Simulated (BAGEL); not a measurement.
# C4H6 (1-methylcyclopropene) at HF/def2-SVP (density fitting with cc-pvqz-jkfit)

What is the vertical ionisation energy of C4H6 (1-methylcyclopropene) at HF/def2-SVP (density fitting with cc-pvqz-jkfit)? 

Program for the calculation: BAGEL 1.2.2.

2 further runs of the same task are left out: 2 set aside as unsound or not needed. Runs told in other sessions of the task aren't counted.

**Measured values to compare with.**

NIST CCCBDB quotes, for the gas: dipole moment 0.84 D.

How close the calculation comes is told below.

### 1 The molecule

The species is C4H6 (10 atoms), meant as a singlet with charge 0. SMILES: `CC1=CC1`. The coordinates come from a PBE0-D4/def2-TZVP relaxation.

Bond lengths: C1–C2 1.466 Å, C2–C3 1.289 Å, C2–C4 1.499 Å, C3–C4 1.499 Å, C1–H5 1.091 Å, C1–H6 1.094 Å, C1–H7 1.094 Å, C3–H8 1.077 Å, C4–H9 1.092 Å, C4–H10 1.092 Å. Some angles: C1–C2–C3 152.0°, C1–C2–C4 143.5°, C3–C2–C4 64.5°, C2–C3–C4 64.5°, C2–C4–C3 50.9°, C2–C1–H5 111.7°, C2–C1–H6 110.4°, C2–C1–H7 110.4°, C2–C3–H8 150.2°, C4–C3–H8 145.2°.

### 2 The energy at HF/def2-SVP (density fitting with cc-pvqz-jkfit)

File job.json:

```json
{ "bagel" : [

{
  "title" : "molecule",
  "basis" : "svp",
  "df_basis" : "cc-pvqz-jkfit",
  "angstrom" : true,
  "geometry" : [
    { "atom" : "C", "xyz" : [   -1.052000,    0.764450,   -0.696000 ] },
    { "atom" : "C", "xyz" : [   -0.077490,   -0.131870,   -0.065620 ] },
    { "atom" : "C", "xyz" : [    0.394240,   -1.304990,    0.184780 ] },
    { "atom" : "C", "xyz" : [    1.141980,   -0.163730,    0.805090 ] },
    { "atom" : "H", "xyz" : [   -1.795560,    0.210480,   -1.271520 ] },
    { "atom" : "H", "xyz" : [   -1.567100,    1.360960,    0.062940 ] },
    { "atom" : "H", "xyz" : [   -0.545630,    1.469970,   -1.361510 ] },
    { "atom" : "H", "xyz" : [    0.347530,   -2.374650,    0.071740 ] },
    { "atom" : "H", "xyz" : [    1.046760,    0.029530,    1.875710 ] },
    { "atom" : "H", "xyz" : [    2.107280,    0.139860,    0.394370 ] }
  ]
},
{ "title" : "hf" },
{ "title" : "print", "file" : "orbitals.molden", "orbitals" : true }

]}
```

On the command line:

```console
BAGEL_NUM_THREADS=1 BAGEL job.json > job.out
```

Output:

```text
* using 1 threads per process

  ===============================================================
  ===============================================================

  *** Geometry ***

  { "atom" : "C", "xyz" : [     -1.987992,      1.444601,     -1.315249 ] },
  { "atom" : "C", "xyz" : [     -0.146435,     -0.249198,     -0.124004 ] },
  { "atom" : "C", "xyz" : [      0.745006,     -2.466074,      0.349184 ] },
  { "atom" : "C", "xyz" : [      2.158029,     -0.309405,      1.521400 ] },
  { "atom" : "H", "xyz" : [     -3.393117,      0.397750,     -2.402825 ] },
  { "atom" : "H", "xyz" : [     -2.961390,      2.571842,      0.118939 ] },
  { "atom" : "H", "xyz" : [     -1.031091,      2.777841,     -2.572881 ] },
  { "atom" : "H", "xyz" : [      0.656737,     -4.487438,      0.135569 ] },
  { "atom" : "H", "xyz" : [      1.978090,      0.055804,      3.544578 ] },
  { "atom" : "H", "xyz" : [      3.982182,      0.264297,      0.745251 ] },

  Number of auxiliary basis functions:      730

  Since a DF basis is specified, we compute 2- and 3-index integrals:
    o Being stored without compression. Storage requirement is 0.043 GB

  Number of basis functions:       86
  Number of electrons      :       30

    * METHOD: MOLECULE                             0.58

  *** RHF ***

  === Nuclear Repulsion ===
   108.7347704918

      * DIIS with orbital gradients will be used.

  === RHF iteration (svp) ===
      0       -154.62748590          0.01445288           0.08
      1       -154.74175976          0.00616815           0.08
      2       -154.75700832          0.00141481           0.08
      3       -154.75823707          0.00031793           0.08
      4       -154.75829051          0.00009877           0.08
      5       -154.75829603          0.00002685           0.08
      6       -154.75829663          0.00001366           0.08
      7       -154.75829685          0.00000425           0.08
      8       -154.75829689          0.00000142           0.08
      9       -154.75829689          0.00000044           0.08
     10       -154.75829689          0.00000012           0.08
     11       -154.75829689          0.00000003           0.08
     12       -154.75829689          0.00000001           0.08
     13       -154.75829689          0.00000000           0.08
    * SCF iteration converged.

    * Permanent dipole moment:
           (    0.286552,    -0.074482,     0.199281) a.u.

    * METHOD: HF                                   1.30

    * METHOD: PRINT                                0.02

  ===============================================================
```

It took 2 s on 1 thread of Arm Neoverse V1, shared host; peak memory 0.15 GiB.

### 3 The doublet cation, same level

File input.json:

```json
{ "bagel" : [

{
  "title" : "molecule",
  "basis" : "svp",
  "df_basis" : "cc-pvqz-jkfit",
  "angstrom" : true,
  "geometry" : [
    { "atom" : "C", "xyz" : [      -1.052000,       0.764450,      -0.696000 ] },
    { "atom" : "C", "xyz" : [      -0.077490,      -0.131870,      -0.065620 ] },
    { "atom" : "C", "xyz" : [       0.394240,      -1.304990,       0.184780 ] },
    { "atom" : "C", "xyz" : [       1.141980,      -0.163730,       0.805090 ] },
    { "atom" : "H", "xyz" : [      -1.795560,       0.210480,      -1.271520 ] },
    { "atom" : "H", "xyz" : [      -1.567100,       1.360960,       0.062940 ] },
    { "atom" : "H", "xyz" : [      -0.545630,       1.469970,      -1.361510 ] },
    { "atom" : "H", "xyz" : [       0.347530,      -2.374650,       0.071740 ] },
    { "atom" : "H", "xyz" : [       1.046760,       0.029530,       1.875710 ] },
    { "atom" : "H", "xyz" : [       2.107280,       0.139860,       0.394370 ] }
  ]
},

{
  "title" : "uhf",
  "charge" : 1,
  "nopen" : 1
},

{
  "title" : "print",
  "file" : "orbitals.molden",
  "orbitals" : true
}

]}
```

On the command line:

```console
BAGEL_NUM_THREADS=1 BAGEL input.json > input.out
```

Output:

```text
* using 1 threads per process

  ===============================================================
  ===============================================================

  *** Geometry ***

  { "atom" : "C", "xyz" : [     -1.987992,      1.444601,     -1.315249 ] },
  { "atom" : "C", "xyz" : [     -0.146435,     -0.249198,     -0.124004 ] },
  { "atom" : "C", "xyz" : [      0.745006,     -2.466074,      0.349184 ] },
  { "atom" : "C", "xyz" : [      2.158029,     -0.309405,      1.521400 ] },
  { "atom" : "H", "xyz" : [     -3.393117,      0.397750,     -2.402825 ] },
  { "atom" : "H", "xyz" : [     -2.961390,      2.571842,      0.118939 ] },
  { "atom" : "H", "xyz" : [     -1.031091,      2.777841,     -2.572881 ] },
  { "atom" : "H", "xyz" : [      0.656737,     -4.487438,      0.135569 ] },
  { "atom" : "H", "xyz" : [      1.978090,      0.055804,      3.544578 ] },
  { "atom" : "H", "xyz" : [      3.982182,      0.264297,      0.745251 ] },

  Number of auxiliary basis functions:      730

  Since a DF basis is specified, we compute 2- and 3-index integrals:
    o Being stored without compression. Storage requirement is 0.043 GB

  Number of basis functions:       86
  Number of electrons      :       30

    * METHOD: MOLECULE                             0.58

  *** Open-shell HF ***

  === Nuclear Repulsion ===
   108.7347704918

      * DIIS with orbital gradients will be used.

  === UHF iteration (svp) ===
      0       -154.35257911          0.02221171           0.17
      1       -154.44625304          0.00760341           0.16
      2       -154.45664751          0.00287272           0.16
      3       -154.45882364          0.00144405           0.17
      4       -154.45975365          0.00055170           0.16
      5       -154.46000423          0.00023181           0.17
      6       -154.46005057          0.00004633           0.17
      7       -154.46005551          0.00002545           0.17
      8       -154.46005789          0.00001158           0.17
      9       -154.46005839          0.00000738           0.17
     10       -154.46005862          0.00000400           0.17
     11       -154.46005867          0.00000128           0.17
     12       -154.46005867          0.00000070           0.18
     13       -154.46005867          0.00000022           0.17
     14       -154.46005868          0.00000011           0.18
     15       -154.46005868          0.00000004           0.18
     16       -154.46005868          0.00000002           0.18
     17       -154.46005868          0.00000001           0.18
     18       -154.46005868          0.00000001           0.18
    * SCF iteration converged.

    * S^2 (UHF) is 0.7593

    * Permanent dipole moment:
           (   -0.124108,     0.361459,    -0.062181) a.u.

    * METHOD: UHF                                  3.44

    * METHOD: PRINT                                0.02

  ===============================================================
```

Wall time 4.2 s (1 thread of Arm Neoverse V1, shared host); peak memory 0.15 GiB.

### 4 What came out

At HF/def2-SVP (density fitting with cc-pvqz-jkfit):

| quantity | value |
| --- | --- |
| singlet C4H6: total energy | -154.75830 Eh |
| singlet C4H6: dipole moment | 0.91 D |
| singlet C4H6: HOMO energy | -9.36 eV |
| singlet C4H6: LUMO energy | 4.84 eV |
| singlet C4H6: HOMO–LUMO gap | 14.20 eV |
| doublet cation: total energy | -154.46006 Eh |
| doublet cation: ⟨S²⟩ | 0.759 |
| vertical ionisation energy (to the doublet cation) | 8.115 eV |

In words: Removing an electron at fixed nuclei costs 8.12 eV (783 kJ/mol). The negative HOMO energy of the first species, 9.36 eV, lies 1.24 eV above that difference. At HF/def2-SVP: Experiment gives 0.84 D for the dipole moment (NIST CCCBDB), so the computed value is 0.07 D (8 %) too high.
